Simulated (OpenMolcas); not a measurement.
# CHCl2F (dichlorofluoromethane) at M06-L/def2-SVPD

We compute energy and gradient of CHCl2F (dichlorofluoromethane). 

The results are computed with OpenMolcas 26.06.

**Measured values to compare with.**

NIST CCCBDB quotes, for the gas: dipole moment 1.29 D.

The results are compared with them further down.

## 1. Starting point

The species is CHCl2F (5 atoms), meant as a singlet with charge 0. As SMILES, `FC(Cl)Cl`. The coordinates come from a PBE0-D4/def2-TZVP relaxation.

Bond lengths: F1–C2 1.340 Å, C2–Cl3 1.759 Å, C2–Cl4 1.759 Å, C2–H5 1.088 Å. Angles: F1–C2–Cl3 109.4°, F1–C2–Cl4 109.4°, Cl3–C2–Cl4 111.6°, F1–C2–H5 109.7°, Cl3–C2–H5 108.4°, Cl4–C2–H5 108.4°.

## 2. Energy and forces at M06-L/def2-SVPD

The input, mol.input:

```
* CHCl2F Kohn-Sham DFT
&GATEWAY
BasLib=$CurrDir
Coord
5
angstrom
F       -0.590600       0.132500       1.230400
C        0.006400       0.099400       0.030700
Cl       1.459900      -0.886800       0.126900
Cl      -1.120400      -0.525200      -1.167100
H        0.294600       1.106400      -0.262500
Basis=def2-SVPD
Group=NoSym
&SEWARD
GridInput
Grid=UltraFine
End of Grid
&SCF
KSDFT=M06L
Thresholds=1e-10 1e-07 1e-07 1e-05
PrOrbitals=1 2
&ALASKA
```

The basis set def2-SVPD is read from a file made from the Basis Set Exchange's data (not shown).

Launch:

```bash
$ export MOLCAS_MEM=1860
$ pymolcas mol.input > mol.log
```

The program printed:

```text
--- Start Module: gateway ---

                                              &GATEWAY

                       available to each process: 1.9 GB of memory, 1 thread

 Basis Set     1 Label: F.DEF2-SVPD
 Basis set is read from library:.
 basistype.tbl is not found

 Basis Set     2 Label: C.DEF2-SVPD
 Basis set is read from library:.
 basistype.tbl is not found

 Basis Set     3 Label: CL.DEF2-SVPD
 Basis set is read from library:.
 basistype.tbl is not found

 Basis Set     4 Label: H.DEF2-SVPD
 Basis set is read from library:.
 basistype.tbl is not found

++    Symmetry information:
      ---------------------

                    Character Table for C1

                             E
                    a        1  x, y, xy, Rz, z, xz, Ry, yz, Rx, I
--

++    Basis set information:
      ----------------------

      Basis set label: F.DEF2-SVPD.........

      Electronic valence basis set:
      ------------------
      Associated Effective Charge   9.000000 au
      Associated Actual Charge      9.000000 au
      Nuclear Model: Point charge

      Shell  nPrim  nBasis  Cartesian Spherical Contaminant
         s       8       4        X
         p       5       3        X
         d       2       2                 X

      Basis set label: C.DEF2-SVPD.........

      Electronic valence basis set:
      ------------------
      Associated Effective Charge   6.000000 au
      Associated Actual Charge      6.000000 au
      Nuclear Model: Point charge

      Shell  nPrim  nBasis  Cartesian Spherical Contaminant
         s       8       4        X
         p       4       2        X
         d       2       2                 X

      Basis set label: CL.DEF2-SVPD.........

      Electronic valence basis set:
      ------------------
      Associated Effective Charge  17.000000 au
      Associated Actual Charge     17.000000 au
      Nuclear Model: Point charge

      Shell  nPrim  nBasis  Cartesian Spherical Contaminant
         s      11       5        X
         p       8       4        X
         d       2       2                 X

      Basis set label: H.DEF2-SVPD.........

      Electronic valence basis set:
      ------------------
      Associated Effective Charge   1.000000 au
      Associated Actual Charge      1.000000 au
      Nuclear Model: Point charge

      Shell  nPrim  nBasis  Cartesian Spherical Contaminant
         s       4       2        X
         p       2       2        X
--

++    Molecular structure info:
      -------------------------

                    ************************************************
                    **** Cartesian Coordinates / bohr, angstrom ****
                    ************************************************

     Center  Label                x              y              z                     x              y              z
        1      F1              -1.116072       0.250389       2.325119             -0.590600       0.132500       1.230400
        2      C2               0.012094       0.187839       0.058015              0.006400       0.099400       0.030700
        3      CL3              2.758811      -1.675809       0.239806              1.459900      -0.886800       0.126900
        4      CL4             -2.117249      -0.992484      -2.205499             -1.120400      -0.525200      -1.167100
        5      H5               0.556713       2.090793      -0.496053              0.294600       1.106400      -0.262500

                    ***************************************
                    *    InterNuclear Distances / bohr    *
                    ***************************************

               1 F1            2 C2            3 CL3           4 CL4           5 H5
    1 F1       0.000000
    2 C2       2.533068        0.000000
    3 CL3      4.803487        3.324257        0.000000
    4 CL4      4.803498        3.324268        5.497492        0.000000
    5 H5       3.760892        2.055441        4.424705        4.424803        0.000000

                    *******************************************
                    *    InterNuclear Distances / angstrom    *
                    *******************************************

               1 F1            2 C2            3 CL3           4 CL4           5 H5
    1 F1       0.000000
    2 C2       1.340442        0.000000
    3 CL3      2.541896        1.759121        0.000000
    4 CL4      2.541902        1.759127        2.909147        0.000000
    5 H5       1.990179        1.087692        2.341453        2.341505        0.000000

                    **************************************
                    *    Valence Bond Angles / degree    *
                    **************************************
                          Atom centers                 Phi
                      1 F1       2 C2       5 H5       109.66
--

            Nuclear Potential Energy            211.95426047 au

--- Stop Module: gateway /rc=_RC_ALL_IS_WELL_ ---

--- Start Module: seward ---

                                              &SEWARD

                       available to each process: 1.9 GB of memory, 1 thread

               SEWARD will generate:
                  Multipole Moment integrals up to order  2
                  Kinetic Energy integrals
                  Nuclear Attraction integrals (point charge)
                  One-Electron Hamiltonian integrals
                  Velocity integrals
                  Orbital angular momentum around (  0.0190  -0.8258  -0.2390 )
                  Velocity quadrupole around (  0.0190  -0.8258  -0.2390 )
                  Two-Electron Repulsion integrals

[... 36 lines left out ...]
      Nuclear repulsion energy =  211.95426047
[... 63 lines left out ...]
++ Convergence information
                                   M06L       iterations: Energy and convergence statistics
[... 20 lines left out ...]
       Convergence after  13 Iterations
[... 3 lines left out ...]
 *                                             SCF/KS-DFT Program, Final results                                             *
 *                                                       Final Results                                                       *
[... 45 lines left out ...]
  Index Energy  Occupation Coefficients ...

    1 -101.1775    2.0000         44 CL3    1s     (-0.694),    71 CL4    1s     ( 0.712),

    2 -101.1774    2.0000         44 CL3    1s     ( 0.712),    71 CL4    1s     ( 0.694),
[... 43 lines of this table left out ...]
   22   -0.3338    2.0000         58 CL3    2pz    ( 0.306),    59 CL3    2pz    ( 0.401),    78 CL4    2px    (-0.234),    85 CL4    2pz    ( 0.247),
                                  86 CL4    2pz    ( 0.333),

   23   -0.3136    2.0000         50 CL3    2px    ( 0.208),    51 CL3    2px    ( 0.294),    54 CL3    2py    ( 0.194),    55 CL3    2py    ( 0.251),
                                  58 CL3    2pz    (-0.192),    59 CL3    2pz    (-0.257),    81 CL4    2py    (-0.213),    82 CL4    2py    (-0.280),
                                  85 CL4    2pz    ( 0.259),    86 CL4    2pz    ( 0.359),

   24   -0.3088    2.0000         54 CL3    2py    ( 0.296),    55 CL3    2py    ( 0.406),    81 CL4    2py    ( 0.301),    82 CL4    2py    ( 0.411),
                                  98 H5     1s     (-0.235),

   25   -0.2987    2.0000         51 CL3    2px    ( 0.212),    58 CL3    2pz    ( 0.291),    59 CL3    2pz    ( 0.382),    77 CL4    2px    ( 0.284),
                                  78 CL4    2px    ( 0.385),    81 CL4    2py    (-0.201),    82 CL4    2py    (-0.255),

[... 14 lines of this table left out ...]
   31    0.0539    0.0000         48 CL3    1s     (-1.612),    52 CL3    2px    ( 1.655),    75 CL4    1s     ( 1.608),    79 CL4    2px    ( 1.492),
                                  87 CL4    2pz    ( 0.971),

   32    0.0676    0.0000          4 F1     1s     (-1.572),

   33    0.0961    0.0000         48 CL3    1s     (-0.818),    56 CL3    2py    (-1.279),    75 CL4    1s     ( 0.818),    83 CL4    2py    ( 1.181),

   34    0.0998    0.0000         48 CL3    1s     (-0.888),    52 CL3    2px    ( 0.889),    60 CL3    2pz    (-1.003),    75 CL4    1s     ( 0.888),
                                  87 CL4    2pz    ( 1.355),

   35    0.1041    0.0000         27 C2     1s     ( 4.195),

   36    0.1130    0.0000         27 C2     1s     (-4.916),
[... 41 lines of this table left out ...]
   56    0.4247    0.0000         27 C2     1s     (-3.816),    43 C2     3d2+   ( 2.993),    99 H5     1s     ( 5.604),

--

++    Molecular charges:
      ------------------

      Mulliken charges per centre and basis function type
      ---------------------------------------------------

                F1      C2      CL3     CL4     H5
      1s       3.9796  2.5869  5.9753  5.9753  0.7717
      2px      1.8596  0.6895  3.6027  3.7244  0.0091
      2pz      1.5765  0.6741  3.9814  3.7440  0.0132
[... 8 lines of this table left out ...]
      N-E     -0.3857  1.0926 -0.4317 -0.4317  0.1564

      Total electronic charge=   50.000000

      Total            charge=   -0.000000
--

++    Molecular properties:
      ---------------------

      Charge (e):
                      =   -0.0000
      Dipole Moment (debye):
      Origin of the operator (angstrom)=    0.0101   -0.4370   -0.1265
                   X=  3.6498E-01               Y=  1.1017E+00               Z= -4.1991E-01           Total=  1.2342E+00
      Quadrupole Moment (debye*angstrom):
      Origin of the operator (angstrom)=    0.0101   -0.4370   -0.1265
                  XX= -3.6489E+01              XY=  4.4479E-01              XZ=  5.5733E-01              YY= -3.4019E+01
                  YZ= -2.5734E-01              ZZ= -3.7455E+01
      In traceless form (debye*angstrom)
                  XX= -7.5169E-01              XY=  6.6718E-01              XZ=  8.3600E-01              YY=  2.9525E+00
                  YZ= -3.8601E-01              ZZ= -2.2008E+00
--

--- Stop Module: scf /rc=_RC_ALL_IS_WELL_ ---
--- Module scf spent 26 seconds ---

--- Start Module: alaska ---

                                              &ALASKA

                       available to each process: 1.9 GB of memory, 1 thread

                     Threshold for contributions to the gradient: 1.000E-07

                    ********************************************
                    * Symmetry Adapted Cartesian Displacements *
                    ********************************************

           Irreducible representation : a
           Basis function(s) of irrep: x, y, xy, Rz, z, xz, Ry, yz, Rx, I

 Basis Label        Type   Center Phase
   1   F1           x         1     1
   2   F1           y         1     1
   3   F1           z         1     1
   4   C2           x         2     1
   5   C2           y         2     1
   6   C2           z         2     1
   7   CL3          x         3     1
   8   CL3          y         3     1
   9   CL3          z         3     1
  10   CL4          x         4     1
  11   CL4          y         4     1
  12   CL4          z         4     1
  13   H5           x         5     1
  14   H5           y         5     1
  15   H5           z         5     1

                     No automatic utilization of translational and rotational invariance of the energy is employed.

 DFT contribution computed for a moving grid.

 Conventional ERI gradients!

 **************************************************
 *              Molecular gradients               *
 **************************************************

  Irreducible representation: a
 ------------------------------------------------------------------------------------------
                              X                       Y                       Z
 ------------------------------------------------------------------------------------------
  F1                2.78576624781479E-04   -5.06742050051301E-04   -6.95382425885072E-04
  C2                2.34583091571304E-03    2.03512269547490E-03   -4.11180097569838E-03
  CL3              -6.00233516743032E-03    2.81728351572497E-03   -1.07054251976968E-03
  CL4               4.90441027932675E-03    1.28393408359440E-03    4.39803980458819E-03
  H5               -1.52648265243371E-03   -5.62959824480380E-03    1.47968611676674E-03
 ------------------------------------------------------------------------------------------

--- Stop Module: alaska /rc=_RC_ALL_IS_WELL_ ---
--- Module alaska spent 5 seconds ---

.##################.
.# Happy landing! #.
.##################.

    Timing: Wall=35.63 User=31.13 System=4.43
```

Wall time 36 s (1 thread of AMD EPYC 7R43 (Zen 3), shared host); peak memory 0.59 GiB.

## 3. Summary of results

At M06-L/def2-SVPD:

| quantity | value |
| --- | --- |
| total energy | -1058.54687 Eh |
| dipole moment | 1.23 D |
| HOMO energy | -8.13 eV |
| LUMO energy | -1.30 eV |
| HOMO–LUMO gap | 6.82 eV |
| largest force on an atom | 0.345 eV/Å |

In words: The largest force is 0.35 eV/Å: the shape isn't a stationary point for this species at this level. Experiment gives 1.29 D for the dipole moment (NIST CCCBDB), so the computed value is 0.06 D (4 %) too low.
